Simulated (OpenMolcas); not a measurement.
# CH3Cl (SMILES CCl): HF/6-31G(d) (spherical functions)

What is the vertical electron affinity of CH3Cl at HF/6-31G* (spherical functions)? 

Program for the calculation: OpenMolcas 26.06.

**Measured values to compare with.**

NIST CCCBDB quotes, for the gas: dipole moment 1.87 D.

The runs below are set against these values where they give the same quantity.

## Step 1: The structure to begin with

CH3Cl: 5 atoms, total charge 0, spin state singlet. As SMILES, `CCl`. Geometry: relaxed at PBE0-D4/def2-TZVP.

Bond lengths: C1–Cl2 1.773 Å, C1–H3 1.087 Å, C1–H4 1.088 Å, C1–H5 1.088 Å. Angles: Cl2–C1–H3 108.7°, Cl2–C1–H4 108.7°, Cl2–C1–H5 108.6°, H3–C1–H4 110.3°, H3–C1–H5 110.3°, H4–C1–H5 110.3°.

## Step 2: Energy and gradient at HF/6-31G(d) (spherical functions)

Input file geom.xyz:

```xyz
5

C     -0.120900     0.010000     0.051300
Cl     1.469400    -0.290800    -0.672500
H     -0.284800    -0.715400     0.844700
H     -0.880000    -0.097100    -0.720100
H     -0.133800     1.019700     0.455100
```

Input file job.inp:

```
>>> EXPORT MOLCAS_PRINT=2

&GATEWAY
 BasLib
 $CurrDir
 Coord
 geom.xyz
 Basis
 6-31Gs
 Group
 NoSym

&SEWARD

&SCF
 PrOrbitals
 1 1

&ALASKA
```

The basis set 6-31G* is read from a file made from the Basis Set Exchange's data (not shown).

Run with:

```
$ export MOLCAS_MEM=1860
$ pymolcas job.inp > job.log
```

Output:

```text
--- Start Module: gateway ---
[...]
--- Stop Module: gateway /rc=_RC_ALL_IS_WELL_ ---
[...]
      Basis functions           38
[...]
--- Start Module: scf ---
[...]
       Convergence after  10 Iterations
[...]
::    Total SCF energy                               -499.0909467898
[...]
      Total spin, S                                     0.0000000000
[...]
      Total electronic charge=   26.000000
      Total            charge=   -0.000000
[...]
      Dipole Moment (debye):
      Origin of the operator (angstrom)=    0.9726   -0.1968   -0.4464
                   X= -1.9677E+00               Y=  3.7222E-01               Z=  8.9556E-01           Total=  2.1937E+00
      Quadrupole Moment (debye*angstrom):
[...]
--- Stop Module: scf /rc=_RC_ALL_IS_WELL_ ---
--- Start Module: alaska ---
[...]
 *              Molecular gradients               *
 **************************************************
  Irreducible representation: a
 ------------------------------------------------------------------------------------------
                              X                       Y                       Z
 ------------------------------------------------------------------------------------------
  C1                9.62657081488594E-03   -1.86983844500421E-03   -4.32230258576149E-03
  CL2              -4.30445078726471E-03    8.21221934175664E-04    1.95774482778166E-03
  H3               -8.34276968035397E-04   -4.58571078525916E-03    4.88532793468011E-03
  H4               -4.60755487991316E-03   -7.09460802756079E-04   -4.97324863989768E-03
  H5                1.19711820321833E-04    6.34378809885217E-03    2.45247846319385E-03
 ------------------------------------------------------------------------------------------
--- Stop Module: alaska /rc=_RC_ALL_IS_WELL_ ---
[...]
```

It took 2.2 s on 1 thread of Arm Neoverse V1, shared host; peak memory 0.37 GiB.

## Step 3: The doublet anion

geom.xyz is that of step 2.

Input file job.input:

```
&GATEWAY
BasLib=$CurrDir
Coord=geom.xyz
Basis=6-31Gs
Group=NoSym
&SEWARD
&SCF
UHF
Charge=-1
Spin=2
PrOrbitals=1 1
&ALASKA
```

The basis set 6-31G* is read from a file made from the Basis Set Exchange's data (not shown).

Run with:

```
$ export MOLCAS_MEM=1860
$ pymolcas job.input > job.log
```

Output:

```text
--- Start Module: gateway ---
[...]
--- Stop Module: gateway /rc=_RC_ALL_IS_WELL_ ---
[...]
      Basis functions           38
[...]
--- Start Module: scf ---
[...]
       Convergence after  15 Iterations
[...]
::    Total SCF energy                               -498.9245045695
[...]
      Total spin, S                                     0.5044379892
[...]
      Total electronic charge=   27.000000
      Total            charge=   -1.000000
[...]
      Dipole Moment (debye):
      Origin of the operator (angstrom)=    0.9726   -0.1968   -0.4464
                   X= -6.6328E-01               Y=  1.2543E-01               Z=  3.0203E-01           Total=  7.3953E-01
      Center of Charge (angstrom)
[...]
--- Stop Module: scf /rc=_RC_ALL_IS_WELL_ ---
--- Start Module: alaska ---
[...]
 *              Molecular gradients               *
 **************************************************
  Irreducible representation: a
 ------------------------------------------------------------------------------------------
                              X                       Y                       Z
 ------------------------------------------------------------------------------------------
  C1                1.52020757236422E-01   -2.87979458583600E-02   -6.91331575101340E-02
  CL2              -1.77449866682705E-01    3.35680756396288E-02    8.07610123927969E-02
  H3                8.23454533855206E-03   -2.54409859183902E-04   -4.98861156106711E-03
  H4                9.21920017410871E-03   -1.32091022748554E-03   -2.33549370990471E-03
  H5                7.97536393362899E-03   -3.19480969459951E-03   -4.30374961168800E-03
 ------------------------------------------------------------------------------------------
--- Stop Module: alaska /rc=_RC_ALL_IS_WELL_ ---
[...]
```

Run time: 2.5 s. Hardware: 1 thread of Arm Neoverse V1, shared host; peak memory 0.37 GiB.

## Step 4: Results

Level: HF/6-31G* (spherical functions).

| quantity | value |
| --- | --- |
| singlet CH3Cl: total energy | -499.09095 Eh |
| singlet CH3Cl: dipole moment | 2.19 D |
| singlet CH3Cl: HOMO energy | -11.82 eV |
| singlet CH3Cl: LUMO energy | 5.36 eV |
| singlet CH3Cl: HOMO–LUMO gap | 17.18 eV |
| singlet CH3Cl: largest force on an atom | 0.551 eV/Å |
| doublet anion: total energy | -498.92450 Eh |
| doublet anion: HOMO energy (highest over α and β) | 3.53 eV |
| doublet anion: LUMO energy (lowest over α and β) | 12.42 eV |
| doublet anion: ⟨S²⟩ | 0.759 |
| doublet anion: largest force on an atom | 10.173 eV/Å |
| vertical electron affinity (to the doublet anion) | -4.529 eV |

The anion lies 4.53 eV (104 kcal/mol) above the neutral: the electron isn't bound at this level, and such a value depends on the basis. Without diffuse functions anions come out too high. Hartree–Fock misses the correlation that binds many anions. The largest force (singlet CH3Cl) is 0.55 eV/Å: the shape isn't a stationary point for this species at this level. At HF/6-31G*: Experiment gives 1.87 D for the dipole moment (NIST CCCBDB), so the computed value is 0.32 D (17 %) too high. Mulliken charges (doublet anion) run from -0.63 on Cl2 to +0.05 on H3; they depend strongly on the basis. The HOMO (doublet anion) lies at positive energy, 3.53 eV: the electron is unbound at this level or held by a compact basis; values depend on the basis.
